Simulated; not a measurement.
**Bulk modulus of some cubic elemental metals**

Method: B3LYP (VWN-RPA form) (PAW). References are measured values corrected to a static lattice. The table is a random draw of 14 from 20 solids with such references.

Values in GPa.

```tsv
solid	reference	B3LYP (VWN-RPA form)	error (%)
bcc Nb	173	158	-8.7
fcc Cu	144	111	-23
bcc V	161	202	+25
bcc K	3.75	3.32	-11.5
fcc Pb	47	34.9	-26
bcc Ta	198	203	+2.5
fcc Rh	271 (271–289)	246	-9.2
bcc Na	7.9	7.45	-5.7
bcc Fe	174	149	-14.4
bcc Li	13.8 (13.1–13.9)	13.7	-0.7
fcc Sr	12.5	10.0	-20
bcc Cs	2.11 (2.11–2.35)	1.77	-16.1
fcc Ir	365	340	-6.8
bcc W	312 (300–328)	308	-1.3
```

Over these 14 solids the mean error is -8.2 %, the mean absolute error 12.2 % (median 10.3 %), and the worst case fcc Pb at -26 %; the value is too low in 12 of 14 cases. Over all 20, from unrounded values, the mean error is -12.0 % and the mean absolute error 14.9 % (median 13.0 %). Caveats on values not shown: the cell is over a tenth larger than the published one (another phase or state, or a fault of the published cell, is possible) (2).

All these references are brought to a static lattice.

Spin–orbit coupling is left out, also for the solids with elements from indium on (fcc Pb, bcc Ta, bcc Cs, fcc Ir, bcc W); its size isn't shown.

Exact exchange on metals is sensitive to the k mesh.

Brackets give the range of the sources taken for a reference, where it is wide; it can hold other temperatures.

Differences are worked out from the printed values.

Each level is taken at its own relaxed cell. Caveats: the cell is over a tenth larger than the published one (another phase or state, or a fault of the published cell, is possible) (fcc Pb). The program's density-functional and Hartree–Fock values are scalar-relativistic unless marked +SOC, with PAW data made under PBE.

The program's runs of these crystals have no spin polarisation, but for bcc Fe. Meta-GGAs and exact exchange favour moments, which can bear on bcc V, fcc Rh, bcc Fe.

Density-functional runs with spin start from parallel moments for bcc Fe.

Not in this set, of the elemental metals with a reference value in our tables and a result at some level: 15 for no value at B3LYP (VWN-RPA form) (not run, a failed fit, an unstable or unbound cell, or a value held back for tests); 6 for sources at odds; 3 for a reference at room or unstated temperature. These can be a level's best or worst cases. Solids without a released value at any level aren't counted. Layered and molecular crystals are counted apart. The metals Ce to Yb are counted apart.

References as tabulated in Levämäki et al. (2014), arXiv:1402.3671; Mejia-Rodriguez and Trickey (2018), arXiv:1807.09216; doi:10.1021/acs.jctc.3c00612.
